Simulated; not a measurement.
# PH₂+ (singlet): trial inputs and their diagnosis at angle H2–P1–H3 = 91.7°

2 inputs are run for PH₂+ (singlet) as typed; the log has to tell whether the result can be used and what must change.

Program: an electronic-structure code, Gaussian basis. Level of theory: the settings change from run to run. These are calculated values, not measurements.

9 further runs of the same task are left out: 7 that didn't finish, 2 set aside as unsound or not needed.

## (1) The system

The geometry derives from a PBE0/def2-TZVP stationary point (not a proven minimum). One angle is set to the value named; bond lengths are kept.

3 atoms, charge 1, spin multiplicity 1.

Atoms are counted from 1 here; the program's logs count them from 0.

Bond lengths: P1–H2 1.429 Å, P1–H3 1.429 Å. Angles: H2–P1–H3 91.7°.

## (2) Attempt 1

Contents of in.yaml:

```yaml
crystal:
  periodic: [false, false, false]
  atoms:
    - {symbol: P, position_ang: [0.000000, -0.060825, 0.000000]}
    - {symbol: H, position_ang: [0.000000, 0.934570, -1.025557]}
    - {symbol: H, position_ang: [0.000000, 0.934568, 1.025558]}
basis:
  gaussian: {orbitals: cc-pVDZ, fitting: {mean_field: def2-universal-jkfit}}
total_charge: 1
correlation: {method: fic_mrcisd_q, electrons: outside_noble_gas, active_space: {window: {electrons: 2, orbitals: 2}, places: [1, 2]}}
```

Run with:

```console
dft run in.yaml --threads 1 --pin off --events-out ev --progress --plain --max-ram 2393MiB
```

What it wrote:

```text
Error: invalid value for `correlation.active_space`: name one of window, places and ras
```

Wall time 0.03 s (1 thread of Intel Xeon at 2.50GHz, shared host).

**Diagnosis.** The run was refused. The active space is defined twice. To mend it, keep one definition.

## (3) Attempt 2

Contents of in.yaml:

```yaml
crystal:
  periodic: [false, false, false]
  atoms:
    - {symbol: P, position_ang: [0.000000, -0.060825, 0.000000]}
    - {symbol: H, position_ang: [0.000000, 0.934570, -1.025557]}
    - {symbol: H, position_ang: [0.000000, 0.934568, 1.025558]}
basis:
  gaussian: {orbitals: def2-SVP}
total_charge: 1
magnetization: {spin_polarized: false}
hamiltonian: {pseudopotentials: {relativity: scalar}}
correlation: {method: ccsd_t, frozen_orbitals: {P: 9}}
```

Launched as before.

What it wrote:

```text
Functional definition: HF
  name "HF"
  cite "Fock, Z. Phys. 61, 126 (1930) doi:10.1007/BF01340294"
  parent pbe
  exchange = exact_x
  correlation = 0
Error: "frozen_orbitals" has no count for H
```

Run time: 0.06 s. Hardware: 1 thread of Intel Xeon at 2.50GHz, shared host.

Diagnosis: The run was refused. The frozen-orbital counts are incomplete or too large. To mend it, leave frozen_orbitals out, or give each element a count that its core has.

## (4) How the runs ended

```tsv
attempt	level	ended	cause	time
1	MRCISD+Q(2,2)/cc-pVDZ	refused	the active space is defined twice	0.03 s
2	CCSD(T) on RHF/def2-SVP	refused	the frozen-orbital counts are incomplete or too large	0.06 s
```

2 refused.
